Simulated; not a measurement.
V (bcc (W type)): measured values beside static-lattice DFT from the program (plane waves, PAW), each functional on its own relaxed cell.

Basis and source of the measured values:
- a, V: static lattice; 0 K; static lattice: zero-point anharmonic expansion removed; as given in Daniel Mejia-Rodriguez, S. B. Trickey, Physical review. B. (2018), arXiv:1807.09216
- B₀: static lattice; 0 K; corrected for temperature and zero-point phonon effects; as given in H. Levämäki, M. P. J. Punkkinen, K. Kokko et al., Physical Review B (2014), arXiv:1402.3671
- C11, C12, C44: 0 K or low temperature; 0 K; extrapolated to 0 K; zero-point effects included; as given in Rui Wang, Xiaoxiao Ma, Linfeng Zhang et al., Physical Review Materials (2022), arXiv:2209.12322

```
quantity     measured    LDA    PBE  PBE+D3(BJ)  PBEsol  r²SCAN  r²SCAN+D4
-----------  --------  -----  -----  ----------  ------  ------  ---------
a (Å)               ?  2.926  2.997       2.950   2.958   2.984      2.978
V (Å³/atom)         ?  12.52  13.45       12.84   12.94   13.28      13.20
B₀ (GPa)            ?    210    182         198       –       –        194
C11 (GPa)           ?    314    267         295       –       –        282
C12 (GPa)           ?    158    140         151       –       –        153
C44 (GPa)           ?   11.4   23.1        24.3       –       –       15.1
```

Complete the blanks.


- a (Å), measured: 3.021
- V (Å³/atom), measured: 13.79
- B₀ (GPa), measured: 161
- C11 (GPa), measured: 232
- C12 (GPa), measured: 119
- C44 (GPa), measured: 46.0

Errors where the measurement is reduced to the static lattice: a: LDA -3.1 %, PBE -0.8 %, PBE+D3(BJ) -2.3 %, PBEsol -2.1 %, r²SCAN -1.2 %, r²SCAN+D4 -1.4 %; V: LDA -9.1 %, PBE -2.4 %, PBE+D3(BJ) -6.8 %, PBEsol -6.1 %, r²SCAN -3.6 %, r²SCAN+D4 -4.2 %; B₀: LDA 30.3 %, PBE 13.0 %, PBE+D3(BJ) 23.0 %, r²SCAN+D4 20.7 %.

The measured C11, C12 and C44 are extrapolated to 0 K, so their differences also hold zero-point effects, which the calculations leave out.

Began spin-polarised and lost the moments: V, bcc (W type) with LDA; V, bcc (W type) with PBE; V, bcc (W type) with PBE+D3(BJ); V, bcc (W type) with PBEsol; V, bcc (W type) with r²SCAN; V, bcc (W type) with r²SCAN+D4. All cells were relaxed under the symmetry of their starts (and spin orders); stability against distortions was not tested throughout.

Potentials: the earlier of the program's two PAW sets. The files were generated under PBE; for other functionals the program regenerates the frozen cores, and for LDA and PBEsol the local potential too.

The program is a plane-wave DFT code.
